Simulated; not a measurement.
# NHCl (quartet): PBE, r2SCAN, PBE0 over a scan of the distance Cl1–H2 along a hydrogen transfer, 6-31G

How well do these functionals follow the top wave-function level for NHCl (quartet) over a scan of the distance Cl1–H2 along a hydrogen transfer?

The runs use an electronic-structure code, Gaussian basis; 6-31G, all electrons in the functionals.

To be run: PBE, r2SCAN, PBE0, at 1.189 Å; 1.279 Å; 1.324 Å; 1.369 Å; 1.414 Å; 1.459 Å; 1.504 Å; 1.549 Å; 1.594 Å.

## (1) The geometry

The geometry derives from fragments relaxed apart (PBE0/def2-TZVP) and kept rigid, so it is no stationary point. A hydrogen atom is moved between rigid fragments.

3 atoms, charge 0, spin multiplicity 4.

Atoms are counted from 1 here; the program's logs count them from 0.

Bond lengths: Cl1–H2 1.279 Å.

No dispersion term is added.

The geometry shown and the zero of energy belong to the point 1.279 Å. The yardstick, UCCSDT(Q), and other wave-function levels (R restricted, U unrestricted, valence and pair active spaces) come from earlier runs.

## (2) PBE, 1.189 Å

Contents of in.yaml:

```yaml
crystal:
  periodic: [false, false, false]
  atoms:
    - {symbol: Cl, position_ang: [0.000000, 0.000000, -1.274333]}
    - {symbol: H, position_ang: [0.000000, 0.000000, -0.085333]}
    - {symbol: N, position_ang: [0.000000, 0.000000, 1.359667]}
basis:
  gaussian: {orbitals: 6-31G}
magnetization: {spin_polarized: true, initial_magnetization: 3}
hamiltonian: {xc: {name: PBE}}
output: {orbitals: {seedname: orbitals}}
```

Run with:

```
$ dft run in.yaml --threads 1 --pin off --events-out ev --progress --plain --max-ram 3968MiB --backend cpu
```

Standard output (excerpt; [...] marks lines left out):

```text
Functional definition: PBE
  name "PBE"
  cite "Perdew, Burke & Ernzerhof, Phys. Rev. Lett. 77, 3865 (1996) doi:10.1103/PhysRevLett.77.3865"
  parent pbe
[...]
304 factors; integrals over basis functions are off by at most 2.3e-4 eV
[...]
mean field -14015.30492577 eV, -515.0529561071 hartree, gradient 2.0e-5 eV, S^2 3.752808; 0 other end points of the search recorded, 0 dependent functions left out
reference -14015.30494347 eV, -515.0529567578 hartree; 14, 11 occupied and 10, 13 virtual orbitals, 304 factors
Total energy: -14015.30494347 eV, -515.0529567578 hartree
```

It took 0.36 s on 1 thread of AMD EPYC 7R13, shared host.

From the report: ⟨S²⟩ of the determinant 3.753 (pure quartet: 3.75).

## (3) PBE, 1.279 Å

Contents of in.yaml:

```yaml
crystal:
  periodic: [false, false, false]
  atoms:
    - {symbol: Cl, position_ang: [0.000000, 0.000000, -1.304267]}
    - {symbol: H, position_ang: [0.000000, 0.000000, -0.025467]}
    - {symbol: N, position_ang: [0.000000, 0.000000, 1.329733]}
basis:
  gaussian: {orbitals: 6-31G}
magnetization: {spin_polarized: true, initial_magnetization: 3}
hamiltonian: {xc: {name: PBE}}
output: {orbitals: {seedname: orbitals}}
```

Launched as before.

Standard output (excerpt; [...] marks lines left out):

```text
Functional definition: PBE
  name "PBE"
  cite "Perdew, Burke & Ernzerhof, Phys. Rev. Lett. 77, 3865 (1996) doi:10.1103/PhysRevLett.77.3865"
  parent pbe
[...]
304 factors; integrals over basis functions are off by at most 2.6e-4 eV
[...]
mean field -14015.66943892 eV, -515.0663517182 hartree, gradient 3.2e-5 eV, S^2 3.753465; 0 other end points of the search recorded, 0 dependent functions left out
reference -14015.66945666 eV, -515.0663523704 hartree; 14, 11 occupied and 10, 13 virtual orbitals, 304 factors
Total energy: -14015.66945666 eV, -515.0663523704 hartree
```

Run time: 0.36 s. Hardware: 1 thread of AMD EPYC 7R13, shared host.

From the report: ⟨S²⟩ of the determinant 3.753 (pure quartet: 3.75).

## (4) PBE, 1.324 Å

Contents of in.yaml:

```yaml
crystal:
  periodic: [false, false, false]
  atoms:
    - {symbol: Cl, position_ang: [0.000000, 0.000000, -1.319333]}
    - {symbol: H, position_ang: [0.000000, 0.000000, 0.004667]}
    - {symbol: N, position_ang: [0.000000, 0.000000, 1.314667]}
basis:
  gaussian: {orbitals: 6-31G}
magnetization: {spin_polarized: true, initial_magnetization: 3}
hamiltonian: {xc: {name: PBE}}
output: {orbitals: {seedname: orbitals}}
```

Launched as before.

Standard output (excerpt; [...] marks lines left out):

```text
Functional definition: PBE
  name "PBE"
  cite "Perdew, Burke & Ernzerhof, Phys. Rev. Lett. 77, 3865 (1996) doi:10.1103/PhysRevLett.77.3865"
  parent pbe
[...]
304 factors; integrals over basis functions are off by at most 2.6e-4 eV
[...]
mean field -14015.76369572 eV, -515.0698155919 hartree, gradient 4.2e-5 eV, S^2 3.753837; 0 other end points of the search recorded, 0 dependent functions left out
reference -14015.76371346 eV, -515.0698162438 hartree; 14, 11 occupied and 10, 13 virtual orbitals, 304 factors
Total energy: -14015.76371346 eV, -515.0698162438 hartree
```

It took 0.4 s on 1 thread of AMD EPYC 7R13, shared host.

From the report: ⟨S²⟩ of the determinant 3.754 (pure quartet: 3.75).

From 1.279 Å: -2.2 kcal/mol.

## (5) PBE, 1.369 Å

Contents of in.yaml:

```yaml
crystal:
  periodic: [false, false, false]
  atoms:
    - {symbol: Cl, position_ang: [0.000000, 0.000000, -1.334333]}
    - {symbol: H, position_ang: [0.000000, 0.000000, 0.034667]}
    - {symbol: N, position_ang: [0.000000, 0.000000, 1.299667]}
basis:
  gaussian: {orbitals: 6-31G}
magnetization: {spin_polarized: true, initial_magnetization: 3}
hamiltonian: {xc: {name: PBE}}
output: {orbitals: {seedname: orbitals}}
```

Launched as before.

Standard output (excerpt; [...] marks lines left out):

```text
Functional definition: PBE
  name "PBE"
  cite "Perdew, Burke & Ernzerhof, Phys. Rev. Lett. 77, 3865 (1996) doi:10.1103/PhysRevLett.77.3865"
  parent pbe
[...]
304 factors; integrals over basis functions are off by at most 2.7e-4 eV
[...]
mean field -14015.81999389 eV, -515.0718845114 hartree, gradient 7.6e-5 eV, S^2 3.754182; 3 other end points of the search recorded, 0 dependent functions left out
reference -14015.82001160 eV, -515.0718851622 hartree; 14, 11 occupied and 10, 13 virtual orbitals, 304 factors
Total energy: -14015.82001160 eV, -515.0718851622 hartree
```

Run time: 0.6 s. Hardware: 1 thread of AMD EPYC 7R13, shared host.

From the report: ⟨S²⟩ of the determinant 3.754 (pure quartet: 3.75).

From 1.279 Å: -3.5 kcal/mol.

## (6) PBE, 1.414 Å

Contents of in.yaml:

```yaml
crystal:
  periodic: [false, false, false]
  atoms:
    - {symbol: Cl, position_ang: [0.000000, 0.000000, -1.349333]}
    - {symbol: H, position_ang: [0.000000, 0.000000, 0.064667]}
    - {symbol: N, position_ang: [0.000000, 0.000000, 1.284667]}
basis:
  gaussian: {orbitals: 6-31G}
magnetization: {spin_polarized: true, initial_magnetization: 3}
hamiltonian: {xc: {name: PBE}}
output: {orbitals: {seedname: orbitals}}
```

Same command.

Standard output (excerpt; [...] marks lines left out):

```text
Functional definition: PBE
  name "PBE"
  cite "Perdew, Burke & Ernzerhof, Phys. Rev. Lett. 77, 3865 (1996) doi:10.1103/PhysRevLett.77.3865"
  parent pbe
[...]
304 factors; integrals over basis functions are off by at most 2.7e-4 eV
[...]
mean field -14015.84859232 eV, -515.0729354843 hartree, gradient 7.0e-6 eV, S^2 3.754453; 3 other end points of the search recorded, 0 dependent functions left out
reference -14015.84860999 eV, -515.0729361336 hartree; 14, 11 occupied and 10, 13 virtual orbitals, 304 factors
Total energy: -14015.84860999 eV, -515.0729361336 hartree
```

It took 0.63 s on 1 thread of AMD EPYC 7R13, shared host.

From the report: ⟨S²⟩ of the determinant 3.754 (pure quartet: 3.75).

From 1.279 Å: -4.1 kcal/mol.

## (7) PBE, 1.459 Å

Contents of in.yaml:

```yaml
crystal:
  periodic: [false, false, false]
  atoms:
    - {symbol: Cl, position_ang: [0.000000, 0.000000, -1.364333]}
    - {symbol: H, position_ang: [0.000000, 0.000000, 0.094667]}
    - {symbol: N, position_ang: [0.000000, 0.000000, 1.269667]}
basis:
  gaussian: {orbitals: 6-31G}
magnetization: {spin_polarized: true, initial_magnetization: 3}
hamiltonian: {xc: {name: PBE}}
output: {orbitals: {seedname: orbitals}}
```

Same command.

Standard output (excerpt; [...] marks lines left out):

```text
Functional definition: PBE
  name "PBE"
  cite "Perdew, Burke & Ernzerhof, Phys. Rev. Lett. 77, 3865 (1996) doi:10.1103/PhysRevLett.77.3865"
  parent pbe
[...]
304 factors; integrals over basis functions are off by at most 2.7e-4 eV
[...]
mean field -14015.85381869 eV, -515.0731275500 hartree, gradient 8.9e-5 eV, S^2 3.754607; 3 other end points of the search recorded, 0 dependent functions left out
reference -14015.85383631 eV, -515.0731281975 hartree; 14, 11 occupied and 10, 13 virtual orbitals, 304 factors
Total energy: -14015.85383631 eV, -515.0731281975 hartree
```

It took 0.6 s on 1 thread of AMD EPYC 7R13, shared host.

From the report: ⟨S²⟩ of the determinant 3.755 (pure quartet: 3.75).

From 1.279 Å: -4.3 kcal/mol.

## (8) PBE, 1.504 Å

Contents of in.yaml:

```yaml
crystal:
  periodic: [false, false, false]
  atoms:
    - {symbol: Cl, position_ang: [0.000000, 0.000000, -1.379333]}
    - {symbol: H, position_ang: [0.000000, 0.000000, 0.124667]}
    - {symbol: N, position_ang: [0.000000, 0.000000, 1.254667]}
basis:
  gaussian: {orbitals: 6-31G}
magnetization: {spin_polarized: true, initial_magnetization: 3}
hamiltonian: {xc: {name: PBE}}
output: {orbitals: {seedname: orbitals}}
```

Same command.

Standard output (excerpt; [...] marks lines left out):

```text
Functional definition: PBE
  name "PBE"
  cite "Perdew, Burke & Ernzerhof, Phys. Rev. Lett. 77, 3865 (1996) doi:10.1103/PhysRevLett.77.3865"
  parent pbe
[...]
304 factors; integrals over basis functions are off by at most 2.6e-4 eV
[...]
mean field -14015.83435035 eV, -515.0724121017 hartree, gradient 3.4e-5 eV, S^2 3.754622; 3 other end points of the search recorded, 0 dependent functions left out
reference -14015.83436792 eV, -515.0724127472 hartree; 14, 11 occupied and 10, 13 virtual orbitals, 304 factors
Total energy: -14015.83436792 eV, -515.0724127472 hartree
```

It took 0.6 s on 1 thread of AMD EPYC 7R13, shared host.

From the report: ⟨S²⟩ of the determinant 3.755 (pure quartet: 3.75).

From 1.279 Å: -3.8 kcal/mol.

## (9) PBE, 1.549 Å

Contents of in.yaml:

```yaml
crystal:
  periodic: [false, false, false]
  atoms:
    - {symbol: Cl, position_ang: [0.000000, 0.000000, -1.394333]}
    - {symbol: H, position_ang: [0.000000, 0.000000, 0.154667]}
    - {symbol: N, position_ang: [0.000000, 0.000000, 1.239667]}
basis:
  gaussian: {orbitals: 6-31G}
magnetization: {spin_polarized: true, initial_magnetization: 3}
hamiltonian: {xc: {name: PBE}}
output: {orbitals: {seedname: orbitals}}
```

Launched as before.

Standard output (excerpt; [...] marks lines left out):

```text
Functional definition: PBE
  name "PBE"
  cite "Perdew, Burke & Ernzerhof, Phys. Rev. Lett. 77, 3865 (1996) doi:10.1103/PhysRevLett.77.3865"
  parent pbe
[...]
304 factors; integrals over basis functions are off by at most 2.6e-4 eV
[...]
mean field -14015.78298425 eV, -515.0705244324 hartree, gradient 1.2e-5 eV, S^2 3.754510; 3 other end points of the search recorded, 0 dependent functions left out
reference -14015.78300176 eV, -515.0705250758 hartree; 14, 11 occupied and 10, 13 virtual orbitals, 304 factors
Total energy: -14015.78300176 eV, -515.0705250758 hartree
```

It took 0.63 s on 1 thread of AMD EPYC 7R13, shared host.

From the report: ⟨S²⟩ of the determinant 3.755 (pure quartet: 3.75).

From 1.279 Å: -2.6 kcal/mol.

## (10) PBE, 1.594 Å

Contents of in.yaml:

```yaml
crystal:
  periodic: [false, false, false]
  atoms:
    - {symbol: Cl, position_ang: [0.000000, 0.000000, -1.409333]}
    - {symbol: H, position_ang: [0.000000, 0.000000, 0.184667]}
    - {symbol: N, position_ang: [0.000000, 0.000000, 1.224667]}
basis:
  gaussian: {orbitals: 6-31G}
magnetization: {spin_polarized: true, initial_magnetization: 3}
hamiltonian: {xc: {name: PBE}}
output: {orbitals: {seedname: orbitals}}
```

Launched as before.

Standard output (excerpt; [...] marks lines left out):

```text
Functional definition: PBE
  name "PBE"
  cite "Perdew, Burke & Ernzerhof, Phys. Rev. Lett. 77, 3865 (1996) doi:10.1103/PhysRevLett.77.3865"
  parent pbe
[...]
304 factors; integrals over basis functions are off by at most 2.6e-4 eV
[...]
mean field -14015.68633979 eV, -515.0669728137 hartree, gradient 2.8e-5 eV, S^2 3.754302; 3 other end points of the search recorded, 0 dependent functions left out
reference -14015.68635723 eV, -515.0669734550 hartree; 14, 11 occupied and 10, 13 virtual orbitals, 304 factors
Total energy: -14015.68635723 eV, -515.0669734550 hartree
```

Run time: 0.6 s. Hardware: 1 thread of AMD EPYC 7R13, shared host.

From the report: ⟨S²⟩ of the determinant 3.754 (pure quartet: 3.75).

From 1.279 Å: -0.4 kcal/mol.

## (11) r2SCAN, 1.189 Å

Contents of in.yaml:

```yaml
crystal:
  periodic: [false, false, false]
  atoms:
    - {symbol: Cl, position_ang: [0.000000, 0.000000, -1.274333]}
    - {symbol: H, position_ang: [0.000000, 0.000000, -0.085333]}
    - {symbol: N, position_ang: [0.000000, 0.000000, 1.359667]}
basis:
  gaussian: {orbitals: 6-31G}
magnetization: {spin_polarized: true, initial_magnetization: 3}
hamiltonian: {xc: {name: r2SCAN}}
output: {forces: true}
```

Same command.

Standard output:

```text
Functional definition: r2SCAN
  name "r2SCAN"
  cite "Furness, Kaplan, Ning, Perdew & Sun, J. Phys. Chem. Lett. 11, 8208 (2020) doi:10.1021/acs.jpclett.0c02405"
  cite "Furness, Kaplan, Ning, Perdew & Sun, J. Phys. Chem. Lett. 11, 9248 (2020) doi:10.1021/acs.jpclett.0c03077"
  parent r2scan
  parameter k0 = 0.174
  parameter k1 = 0.065
  parameter a1 = 4.9479
  exchange = r2scan_x(k0 = k0, k1 = k1, a1 = a1)
  correlation = r2scan_c
304 factors; integrals over basis functions are off by at most 2.3e-4 eV
mean field evaluation 1: about -14020.5378 eV, gradient 7.0e0 eV
mean field evaluation 2: about -14020.8704 eV, gradient 4.0e0 eV
mean field evaluation 4: about -14020.9588 eV, gradient 1.9e-1 eV
mean field evaluation 8: about -14020.9517 eV, gradient 3.6e-3 eV
mean field -14020.95167661 eV, -515.2604703731 hartree, gradient 3.4e-5 eV, S^2 3.755689; 0 other end points of the search recorded, 0 dependent functions left out
the calculation of the forces begins
reference -14020.95168146 eV, -515.2604705513 hartree; 14, 11 occupied and 10, 13 virtual orbitals, 304 factors
Total energy: -14020.95168146 eV, -515.2604705513 hartree
Atom 0 at     0.000000     0.000000    -1.274333 Å, force     0.000000    -0.000000    -7.128635 eV/Å
Atom 1 at     0.000000     0.000000    -0.085333 Å, force    -0.000000     0.000000     5.260565 eV/Å
Atom 2 at     0.000000     0.000000     1.359667 Å, force    -0.000000    -0.000000     1.868071 eV/Å
Dipole moment:     0.000000     0.000000     0.398603 e Å
```

Run time: 0.93 s. Hardware: 1 thread of AMD EPYC 7R13, shared host.

From the report: ⟨S²⟩ of the determinant 3.756 (pure quartet: 3.75).

## (12) r2SCAN, 1.279 Å

Contents of in.yaml:

```yaml
crystal:
  periodic: [false, false, false]
  atoms:
    - {symbol: Cl, position_ang: [0.000000, 0.000000, -1.304267]}
    - {symbol: H, position_ang: [0.000000, 0.000000, -0.025467]}
    - {symbol: N, position_ang: [0.000000, 0.000000, 1.329733]}
basis:
  gaussian: {orbitals: 6-31G}
magnetization: {spin_polarized: true, initial_magnetization: 3}
hamiltonian: {xc: {name: r2SCAN}}
output: {forces: true}
```

Same command.

Standard output:

```text
Functional definition: r2SCAN
  name "r2SCAN"
  cite "Furness, Kaplan, Ning, Perdew & Sun, J. Phys. Chem. Lett. 11, 8208 (2020) doi:10.1021/acs.jpclett.0c02405"
  cite "Furness, Kaplan, Ning, Perdew & Sun, J. Phys. Chem. Lett. 11, 9248 (2020) doi:10.1021/acs.jpclett.0c03077"
  parent r2scan
  parameter k0 = 0.174
  parameter k1 = 0.065
  parameter a1 = 4.9479
  exchange = r2scan_x(k0 = k0, k1 = k1, a1 = a1)
  correlation = r2scan_c
304 factors; integrals over basis functions are off by at most 2.6e-4 eV
mean field evaluation 1: about -14020.7967 eV, gradient 7.2e0 eV
mean field evaluation 2: about -14021.1292 eV, gradient 4.9e0 eV
mean field evaluation 4: about -14021.2652 eV, gradient 9.2e-1 eV
mean field evaluation 8: about -14021.2636 eV, gradient 5.2e-3 eV
mean field -14021.26356420 eV, -515.2719320307 hartree, gradient 4.6e-5 eV, S^2 3.756929; 0 other end points of the search recorded, 0 dependent functions left out
the calculation of the forces begins
reference -14021.26356906 eV, -515.2719322090 hartree; 14, 11 occupied and 10, 13 virtual orbitals, 304 factors
Total energy: -14021.26356906 eV, -515.2719322090 hartree
Atom 0 at     0.000000     0.000000    -1.304267 Å, force     0.000000    -0.000000    -3.792819 eV/Å
Atom 1 at     0.000000     0.000000    -0.025467 Å, force    -0.000000     0.000000     2.026164 eV/Å
Atom 2 at     0.000000     0.000000     1.329733 Å, force     0.000000    -0.000000     1.766655 eV/Å
Dipole moment:    -0.000000     0.000000     0.402317 e Å
```

Wall time 0.91 s (1 thread of AMD EPYC 7R13, shared host).

From the report: ⟨S²⟩ of the determinant 3.757 (pure quartet: 3.75).

## (13) r2SCAN, 1.324 Å

Contents of in.yaml:

```yaml
crystal:
  periodic: [false, false, false]
  atoms:
    - {symbol: Cl, position_ang: [0.000000, 0.000000, -1.319333]}
    - {symbol: H, position_ang: [0.000000, 0.000000, 0.004667]}
    - {symbol: N, position_ang: [0.000000, 0.000000, 1.314667]}
basis:
  gaussian: {orbitals: 6-31G}
magnetization: {spin_polarized: true, initial_magnetization: 3}
hamiltonian: {xc: {name: r2SCAN}}
```

Same command.

Standard output (excerpt; [...] marks lines left out):

```text
Functional definition: r2SCAN
  name "r2SCAN"
  cite "Furness, Kaplan, Ning, Perdew & Sun, J. Phys. Chem. Lett. 11, 8208 (2020) doi:10.1021/acs.jpclett.0c02405"
  cite "Furness, Kaplan, Ning, Perdew & Sun, J. Phys. Chem. Lett. 11, 9248 (2020) doi:10.1021/acs.jpclett.0c03077"
  parent r2scan
[...]
304 factors; integrals over basis functions are off by at most 2.6e-4 eV
[...]
mean field -14021.33187222 eV, -515.2744423038 hartree, gradient 5.9e-5 eV, S^2 3.757640; 0 other end points of the search recorded, 0 dependent functions left out
reference -14021.33187707 eV, -515.2744424823 hartree; 14, 11 occupied and 10, 13 virtual orbitals, 304 factors
Total energy: -14021.33187707 eV, -515.2744424823 hartree
```

Wall time 0.87 s (1 thread of AMD EPYC 7R13, shared host).

From the report: ⟨S²⟩ of the determinant 3.758 (pure quartet: 3.75).

From 1.279 Å: -1.6 kcal/mol.

## (14) r2SCAN, 1.369 Å

Contents of in.yaml:

```yaml
crystal:
  periodic: [false, false, false]
  atoms:
    - {symbol: Cl, position_ang: [0.000000, 0.000000, -1.334333]}
    - {symbol: H, position_ang: [0.000000, 0.000000, 0.034667]}
    - {symbol: N, position_ang: [0.000000, 0.000000, 1.299667]}
basis:
  gaussian: {orbitals: 6-31G}
magnetization: {spin_polarized: true, initial_magnetization: 3}
hamiltonian: {xc: {name: r2SCAN}}
output: {forces: true}
```

The command is unchanged.

Standard output:

```text
Functional definition: r2SCAN
  name "r2SCAN"
  cite "Furness, Kaplan, Ning, Perdew & Sun, J. Phys. Chem. Lett. 11, 8208 (2020) doi:10.1021/acs.jpclett.0c02405"
  cite "Furness, Kaplan, Ning, Perdew & Sun, J. Phys. Chem. Lett. 11, 9248 (2020) doi:10.1021/acs.jpclett.0c03077"
  parent r2scan
  parameter k0 = 0.174
  parameter k1 = 0.065
  parameter a1 = 4.9479
  exchange = r2scan_x(k0 = k0, k1 = k1, a1 = a1)
  correlation = r2scan_c
304 factors; integrals over basis functions are off by at most 2.7e-4 eV
mean field evaluation 1: about -14020.7827 eV, gradient 8.0e0 eV
mean field evaluation 2: about -14020.9191 eV, gradient 8.5e0 eV
mean field evaluation 4: about -14021.3592 eV, gradient 1.2e0 eV
mean field evaluation 8: about -14021.3631 eV, gradient 5.0e-3 eV
mean field -14021.36311450 eV, -515.2755904364 hartree, gradient 6.0e-5 eV, S^2 3.758339; 0 other end points of the search recorded, 0 dependent functions left out
the calculation of the forces begins
reference -14021.36311935 eV, -515.2755906149 hartree; 14, 11 occupied and 10, 13 virtual orbitals, 304 factors
Total energy: -14021.36311935 eV, -515.2755906149 hartree
Atom 0 at     0.000000     0.000000    -1.334333 Å, force     0.000000     0.000000    -2.046893 eV/Å
Atom 1 at     0.000000     0.000000     0.034667 Å, force    -0.000000    -0.000000     0.373541 eV/Å
Atom 2 at     0.000000     0.000000     1.299667 Å, force     0.000000     0.000000     1.673352 eV/Å
Dipole moment:     0.000000     0.000000     0.393231 e Å
```

Run time: 1 s. Hardware: 1 thread of AMD EPYC 7R13, shared host.

From the report: ⟨S²⟩ of the determinant 3.758 (pure quartet: 3.75).

From 1.279 Å: -2.3 kcal/mol.

## (15) r2SCAN, 1.414 Å

Contents of in.yaml:

```yaml
crystal:
  periodic: [false, false, false]
  atoms:
    - {symbol: Cl, position_ang: [0.000000, 0.000000, -1.349333]}
    - {symbol: H, position_ang: [0.000000, 0.000000, 0.064667]}
    - {symbol: N, position_ang: [0.000000, 0.000000, 1.284667]}
basis:
  gaussian: {orbitals: 6-31G}
magnetization: {spin_polarized: true, initial_magnetization: 3}
hamiltonian: {xc: {name: r2SCAN}}
output: {forces: true}
```

Same command.

Standard output:

```text
Functional definition: r2SCAN
  name "r2SCAN"
  cite "Furness, Kaplan, Ning, Perdew & Sun, J. Phys. Chem. Lett. 11, 8208 (2020) doi:10.1021/acs.jpclett.0c02405"
  cite "Furness, Kaplan, Ning, Perdew & Sun, J. Phys. Chem. Lett. 11, 9248 (2020) doi:10.1021/acs.jpclett.0c03077"
  parent r2scan
  parameter k0 = 0.174
  parameter k1 = 0.065
  parameter a1 = 4.9479
  exchange = r2scan_x(k0 = k0, k1 = k1, a1 = a1)
  correlation = r2scan_c
304 factors; integrals over basis functions are off by at most 2.7e-4 eV
mean field evaluation 1: about -14020.6777 eV, gradient 8.8e0 eV
mean field evaluation 2: about -14020.5239 eV, gradient 1.2e1 eV
mean field evaluation 4: about -14021.3614 eV, gradient 1.3e0 eV
mean field evaluation 8: about -14021.3681 eV, gradient 3.9e-3 eV
mean field -14021.36813577 eV, -515.2757749650 hartree, gradient 1.2e-5 eV, S^2 3.758946; 0 other end points of the search recorded, 0 dependent functions left out
the calculation of the forces begins
reference -14021.36814063 eV, -515.2757751434 hartree; 14, 11 occupied and 10, 13 virtual orbitals, 304 factors
Total energy: -14021.36814063 eV, -515.2757751434 hartree
Atom 0 at     0.000000     0.000000    -1.349333 Å, force     0.000000     0.000000    -1.574818 eV/Å
Atom 1 at     0.000000     0.000000     0.064667 Å, force    -0.000000    -0.000000    -0.130624 eV/Å
Atom 2 at     0.000000     0.000000     1.284667 Å, force     0.000000     0.000000     1.705442 eV/Å
Dipole moment:    -0.000000     0.000000     0.381399 e Å
```

Run time: 1.1 s. Hardware: 1 thread of AMD EPYC 7R13, shared host.

From the report: ⟨S²⟩ of the determinant 3.759 (pure quartet: 3.75).

From 1.279 Å: -2.4 kcal/mol.

[end of part 1 of 3]
